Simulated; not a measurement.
# AlSiH (triplet): trial inputs and their diagnosis at distance Si1–Al2 = 2.638 Å

3 inputs are run for AlSiH (triplet) as typed; the log has to tell whether the result can be used and what must change.

Program: an electronic-structure code, Gaussian basis. Level of theory: the settings change from run to run. These are calculated values, not measurements.

### Step 1. The system

The geometry derives from a PBE0/def2-TZVP stationary point (not a proven minimum). One bond is set to the value named and the two fragments are kept rigid.

3 atoms, charge 0, spin multiplicity 3.

Atoms are counted from 1 here; the program's logs count them from 0.

Bond lengths: Si1–Al2 2.638 Å, Si1–H3 1.598 Å. Angles: Al2–Si1–H3 57.3°.

### Step 2. Input 1

Contents of in.yaml:

```yaml
crystal:
  periodic: [false, false, false]
  atoms:
    - {symbol: Si, position_ang: [0.000000, -0.037166, 1.284537]}
    - {symbol: Al, position_ang: [0.000000, -0.010494, -1.353328]}
    - {symbol: H, position_ang: [0.000000, 1.316518, 0.434556]}
basis:
  gaussian: {orbitals: "6-31++G**"}
magnetization: {spin_polarized: false, initial_magnetization: 2}
correlation: {method: sc_nevpt2, electrons: valence, active_space: {window: {electrons: 2, orbitals: 1}}}
```

The run is started by

```bash
$ dft run in.yaml --threads 1 --pin off --events-out ev --progress --plain --max-ram 2393MiB
```

What it wrote:

```text
Functional definition: HF
  name "HF"
  cite "Fock, Z. Phys. 61, 126 (1930) doi:10.1007/BF01340294"
  parent pbe
  exchange = exact_x
  correlation = 0
429 factors; integrals over basis functions are off by at most 6.7e-4 eV
mean field evaluation 1: about -14457.1725 eV, gradient 7.2e0 eV
mean field evaluation 2: about -14457.1912 eV, gradient 7.2e0 eV
mean field evaluation 4: about -14457.7565 eV, gradient 1.6e0 eV
mean field evaluation 8: about -14457.7988 eV, gradient 1.8e-1 eV
mean field evaluation 16: about -14457.7999 eV, gradient 2.0e-6 eV
mean field -14457.79994208 eV, -531.3143480228 hartree, gradient 2.0e-6 eV, S^2 2.000000; 0 other end points of the search recorded, 0 dependent functions left out
reference -14457.79994208 eV, -531.3143480228 hartree; 15, 13 occupied and 37, 39 virtual orbitals, 429 factors
Error: 2 electrons in 1 orbitals form no window around the highest filled level of the reference
```

Wall time 0.54 s (1 thread of Intel Xeon Platinum 8259CL at 2.50GHz, shared host).

**Diagnosis.** The run stopped with an error. The active window can't be built from these electrons and orbitals. To mend it, choose counts that fit the spin, the electrons and the basis.

### Step 3. Input 2

Contents of in.yaml:

```yaml
crystal:
  periodic: [false, false, false]
  atoms:
    - {symbol: Si, position_ang: [0.000000, -0.037166, 1.284537]}
    - {symbol: Al, position_ang: [0.000000, -0.010494, -1.353328]}
    - {symbol: H, position_ang: [0.000000, 1.316518, 0.434556]}
basis:
  gaussian: {orbitals: 6-31G, point_charges: [{charge: 0.50, position_ang: [3.315, -0.725, 0.098]}]}
magnetization: {spin_polarized: false, initial_magnetization: 2}
hamiltonian: {xc: {name: B3LYP}, pseudopotentials: {relativity: scalar}}
correlation: {method: sc_nevpt2, electrons: outside_noble_gas, diis_vectors: 2}
accuracy: high
scf: {lower_state_search: light}
```

The command is unchanged.

What it wrote:

```text
Error: "diis_vectors" apply only to coupled cluster; leave them out
```

Wall time 0.03 s (1 thread of Intel Xeon Platinum 8259CL at 2.50GHz, shared host).

**Diagnosis.** The run was refused. It says: «"diis_vectors" apply only to coupled cluster». 

### Step 4. Input 3

Contents of in.yaml:

```yaml
crystal:
  periodic: [false, false, false]
  atoms:
    - {symbol: Si, position_ang: [0.000000, -0.037166, 1.284537]}
    - {symbol: Al, position_ang: [0.000000, -0.010494, -1.353328]}
    - {symbol: H, position_ang: [0.000000, 1.316518, 0.434556]}
basis:
  gaussian: {orbitals: 6-31G}
magnetization: {spin_polarized: false, initial_magnetization: 2}
correlation: {method: sc_nevpt2, electrons: valence, active_space: {window: {electrons: 4, orbitals: 4}, places: [1, 2]}}
```

Launched as before.

What it wrote:

```text
Error: invalid value for `correlation.active_space`: name one of window, places and ras
```

It took 0.03 s on 1 thread of Intel Xeon Platinum 8259CL at 2.50GHz, shared host.

Diagnosis: The run was refused. The active space is defined twice. To mend it, keep one definition.

### Step 5. How the runs ended

```csv
input,level,ended,cause,time
1,"NEVPT2(2,1)/6-31++G**",stopped by an error,the active window can't be built from these electrons and orbitals,0.54 s
2,'sc_nevpt2'/6-31G,refused,"diis_vectors" apply only to coupled cluster,0.03 s
3,"NEVPT2(4,4)/6-31G",refused,the active space is defined twice,0.03 s
```

1 stopped by an error, 2 refused.
